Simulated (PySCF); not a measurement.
**Computed and published core binding energies of `C=CC=C`**

What was measured (core binding energies): C 1s of C1/C4 290.25 eV [1]; C 1s of C2/C3 290.85 eV [1]. Sources and the comparison follow the method.

C4H6.
Atom-mapped SMILES: `[CH2:1]=[CH:2][CH:3]=[CH2:4]`

Level of theory: PySCF 2.14.0, delta-SCF UKS SCAN, pcX-3 on the ionised atom, pcseg-2 elsewhere, spin-free X2C. Binding energies are ΔSCF values: E(core-ionised, relaxed orbitals) − E(ground state) at a fixed geometry, referred to the vacuum level.

| atom | environment | level | this calculation (eV) | reference (eV) | difference (eV) | source |
| --- | --- | --- | --- | --- | --- | --- |
| C1/C4 | terminal =CH2 carbon | C 1s | 289.93 | 290.25 | -0.32 | [1] |
| C2/C3 | alkene CH carbon | C 1s | 290.61 | 290.85 | -0.24 | [1] |

[1] measured, gas; Wang, Chong, Molecules 2025, 30, 2887 (The role of exchange energy in modeling core-electron binding energies of strongly polar bonds) Note: vertical; atom not marked in the table; assigned by its charge column.

Q: How far is it from the measured entries?

A: Over the 2 different measured values (2 distinct lines) the mean signed difference is -0.28 eV, the mean unsigned one 0.28 eV and the largest 0.32 eV. The calculation is vertical and has no vibrational structure, and measured positions depend on the energy calibration.

The listed C 1s values span 0.68 eV, from C1/C4 (bonded to C (double bond) and 2 H) to C2/C3 (bonded to C (double bond), C and H). Summing the Pauling electronegativity differences to the bonded atoms, each weighted by its formal bond order, gives -0.70 for the lowest site and -0.35 for the highest.

Atoms equivalent by their bonding share one computed value, that of the first of them. Spin contamination (⟨S²⟩ against 0.75 for a pure doublet) is marked for C 1s of C2/C3 (0.92), which makes this value less certain. Geometry: PBE0-D3(BJ)/def2-TZVP, one conformer, isolated molecule.

The values belong to the conformer `[CH2:1]=[CH:2][CH:3]=[CH2:4]`: C1–C2–C3–C4 180°.

Cost: the PySCF run behind this (10 atoms in its input) needed 29 s of wall time on one thread of Arm Neoverse V2, with a peak memory of 0.95 GiB. The host was shared with other jobs, which can slow a run.
